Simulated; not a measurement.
# The cluster Tl₂H+: a spread of methods and bases

How do the results and run time of the cluster Tl₂H+ respond when the settings are drawn wide?

Program: an electronic-structure code, Gaussian basis. Level of theory: the settings change from run to run. These are calculated values, not measurements.

1 further run of the same task is left out (set aside as unsound or not needed). Runs told in other sessions of the task aren't counted.

### Step 1. The molecule

An earlier PBE0-D4 in a triple-zeta def2 set relaxation fixed the geometry. Tl takes a core potential in def2 sets; no spin-orbit term is included.

3 atoms, charge 1, spin multiplicity 1.

Atoms are counted from 1 here; the program's logs count them from 0.

Bond lengths: Tl1–H3 2.134 Å, Tl2–H3 2.134 Å. Angles: Tl1–H3–Tl2 179.9°.

### Step 2. SVWN5/def2-SVP

Options: atoms shaken by 0.03 Å.

in.yaml reads:

```yaml
crystal:
  periodic: [false, false, false]
  atoms:
    - {symbol: Tl, position_ang: [-2.434972, 1.330114, 2.719742]}
    - {symbol: Tl, position_ang: [0.233549, -0.051531, -0.362565]}
    - {symbol: H, position_ang: [-1.120436, 0.611326, 1.216042]}
basis:
  gaussian: {orbitals: def2-SVP}
total_charge: 1
hamiltonian: {xc: {name: SVWN5}}
scf: {omitted_lower_state_checks: [starts]}
output: {forces: true}
```

Run with:

```bash
$ dft run in.yaml --threads 4 --pin off --events-out ev --progress --plain --max-ram 3916MiB
```

The log of the run:

```text
Functional definition: SVWN5
  name "SVWN5"
  cite "Dirac, Proc. Camb. Phil. Soc. 26, 376 (1930) doi:10.1017/S0305004100016108"
  cite "Slater, Phys. Rev. 81, 385 (1951) doi:10.1103/PhysRev.81.385"
  cite "Vosko, Wilk & Nusair, Can. J. Phys. 58, 1200 (1980) doi:10.1139/p80-159"
  exchange = slater_x
  correlation = vwn5_c
these checks for a lower state are left out or cut short: starts
642 factors; their error is unknown
mean field evaluation 1: about -9384.6687 eV, gradient 2.0e1 eV
mean field evaluation 2: about -9383.6941 eV, gradient 2.2e1 eV
mean field evaluation 4: about -9386.5753 eV, gradient 5.1e-1 eV
mean field evaluation 8: about -9386.5708 eV, gradient 5.2e-3 eV
mean field -9386.57084455 eV, -344.9501160910 hartree, gradient 8.1e-5 eV, S^2 0.000000; 0 other end points of the search recorded, 0 dependent functions left out
the calculation of the forces begins
reference -9386.57088370 eV, -344.9501175298 hartree; 21, 21 occupied and 36, 36 virtual orbitals, 642 factors
Total energy: -9386.57088370 eV, -344.9501175298 hartree
Atom 0 at    -2.434972     1.330114     2.719742 Å, force     0.046852    -0.031997    -0.051144 eV/Å
Atom 1 at     0.233549    -0.051531    -0.362565 Å, force    -0.142036     0.063343     0.167979 eV/Å
Atom 2 at    -1.120436     0.611326     1.216042 Å, force     0.095184    -0.031346    -0.116835 eV/Å
Dipole moment:     0.028781    -0.009939    -0.035151 e Å
Checks for a lower state left out: starts
```

It took 0.3 s on 4 threads of Arm Neoverse V1, shared host.

Largest force 0.229 eV/Å.

### Step 3. MP2/def2-mTZVPP

This run has charge +2, multiplicity 2.

in.yaml reads:

```yaml
crystal:
  periodic: [false, false, false]
  atoms:
    - {symbol: Tl, position_ang: [-2.439219, 1.305365, 2.703990]}
    - {symbol: Tl, position_ang: [0.188222, -0.062054, -0.369568]}
    - {symbol: H, position_ang: [-1.126103, 0.622389, 1.166178]}
basis:
  gaussian: {orbitals: def2-mTZVPP}
total_charge: 2
magnetization: {spin_polarized: true, initial_magnetization: 1}
hamiltonian: {xc: {name: HF}}
correlation: {method: mp2}
scf: {omitted_lower_state_checks: [starts]}
output: {forces: true}
```

The command is unchanged.

The log of the run, shortened:

```text
Functional definition: HF
  name "HF"
  cite "Fock, Z. Phys. 61, 126 (1930) doi:10.1007/BF01340294"
  parent pbe
[...]
931 factors; integrals over basis functions are off by at most 5.6e-4 eV
[...]
mean field -9334.11407272 eV, -343.0223652825 hartree, gradient 4.3e-6 eV, S^2 0.812830; 0 other end points of the search recorded, 0 dependent functions left out
8 core orbitals not correlated: weight in the atoms' cores, before any rotation towards them, 1.000 or more for the frozen orbitals, at most 0.000 for the correlated occupied ones
reference -9334.11407272 eV, -343.0223652825 hartree; 13, 12 occupied and 56, 57 virtual orbitals, 931 factors
second order -4.13910412 eV of doubles, -0.00000000 eV of singles
[...]
Total energy: -9338.25317683 eV, -343.1744745533 hartree
Atom 0 at    -2.439219     1.305365     2.703990 Å, force    -0.506737     0.263716     0.592814 eV/Å
Atom 1 at     0.188222    -0.062054    -0.369568 Å, force     0.506694    -0.263711    -0.592689 eV/Å
Atom 2 at    -1.126103     0.622389     1.166178 Å, force     0.000043    -0.000004    -0.000125 eV/Å
Dipole moment:     0.000040    -0.000023    -0.000040 e Å
Checks for a lower state left out: starts
```

Run time: 1.5 s. Hardware: 4 threads of Arm Neoverse V1, shared host.

Largest force 0.823 eV/Å, ⟨S²⟩ 0.813.

### Step 4. PBE/def2-SVPD

Options: atoms shaken by 0.15 Å, D3(BJ) with three-body dispersion.

in.yaml reads:

```yaml
crystal:
  periodic: [false, false, false]
  atoms:
    - {symbol: Tl, position_ang: [-2.680437, 1.246116, 2.723164]}
    - {symbol: Tl, position_ang: [0.122089, 0.148277, -0.232366]}
    - {symbol: H, position_ang: [-1.265971, 0.620932, 1.084153]}
basis:
  gaussian: {orbitals: def2-SVPD}
total_charge: 1
hamiltonian: {xc: {name: PBE}, dispersion: d3bjatm}
```

Launched as before.

The log of the run:

```text
Functional definition: PBE
  name "PBE"
  cite "Perdew, Burke & Ernzerhof, Phys. Rev. Lett. 77, 3865 (1996) doi:10.1103/PhysRevLett.77.3865"
  parent pbe
  parameter kappa = 0.804
  parameter beta = 0.06672455060314922
  exchange = pbe_x(kappa = kappa, mu = beta*pi^2/3)
  correlation = pbe_c(beta = beta)
770 factors; their error is unknown
mean field evaluation 1: about -9399.7110 eV, gradient 2.1e1 eV
mean field evaluation 2: about -9398.5956 eV, gradient 2.4e1 eV
mean field evaluation 4: about -9401.8186 eV, gradient 1.2e0 eV
mean field evaluation 8: about -9401.8181 eV, gradient 6.0e-3 eV
mean field -9401.81813048 eV, -345.5104435140 hartree, gradient 6.6e-6 eV, S^2 0.000000; 0 other end points of the search recorded, 0 dependent functions left out
reference -9401.81817264 eV, -345.5104450633 hartree; 21, 21 occupied and 51, 51 virtual orbitals, 770 factors
Total energy: -9401.88103900 eV, -345.5127553594 hartree
```

Wall time 0.55 s (4 threads of Arm Neoverse V1, shared host).

### Step 5. All runs side by side

```tsv
level	charge	multiplicity	geometry	functions	energy (eV)	time
SVWN5/def2-SVP	1	1	shaken	57	-9386.571	0.3 s
MP2/def2-mTZVPP	2	2	relaxed	77	-9338.253	1.5 s
PBE/def2-SVPD	1	1	shaken	72	-9401.881	0.55 s
```

### Step 6. What came out

```
quantity                   value
    runs                       3
quickest   SVWN5/def2-SVP, 0.3 s
 slowest  MP2/def2-mTZVPP, 1.5 s
```

What this shows: The runs differ in state or geometry as well as level, so their energies can't be set against each other. Run time spans a factor of 5, from SVWN5/def2-SVP to MP2/def2-mTZVPP. The jobs differ in tasks and options as well as level.
